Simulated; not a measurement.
For zinc-blende AlN (metastable phase), PBE-D3(BJ) (plane waves, PAW) gives:

* **lattice parameter a**: 4.372 Å
* **bulk modulus**: 201 GPa
* **cohesive energy**: 5.97 eV/atom
* **band gap**: 3.32 eV
* **TO(Γ) frequency**: 654 cm⁻¹
* **elastic constant C11**: 288 GPa
* **elastic constant C44**: 182 GPa
* **Voigt–Reuss–Hill shear modulus**: 121 GPa

### Question
What does r²SCAN+rVV10 (PAW) give for the same quantities?

### Answer

- lattice constant a: 4.365 Å (decreases by 0.2 %)
- bulk modulus: 212 GPa (increases by 5.5 %)
- cohesive energy: 5.92 eV/atom (shrinks by 0.05 eV/atom)
- band gap: 3.90 eV (goes up by 0.58 eV)
- zone-centre TO phonon frequency: 667 cm⁻¹ (goes up by 2.0 %)
- elastic constant C11: 309 GPa (rises by 7.3 %)
- elastic constant C44: 197 GPa (rises by 8.2 %)
- Voigt–Reuss–Hill shear modulus: 132 GPa (increases by 9.1 %)

For comparison: band gap 5.34 eV (measured, temperature not stated, not corrected to a static lattice; as tabulated in Deguchi et al. (2016), arXiv:1512.06930).

Changes are worked out from the printed values.

Unless a cell is named, each level is at its own relaxed cell (PBE-D3(BJ) 10.45, r²SCAN+rVV10 10.39 Å³/atom).

Density-functional gaps are differences of (generalised) Kohn–Sham levels.

Caveats: the dispersion coefficients are held fixed in the derivatives (PBE-D3(BJ)). The program's density-functional and Hartree–Fock values are scalar-relativistic unless marked +SOC, with PAW data made under PBE.
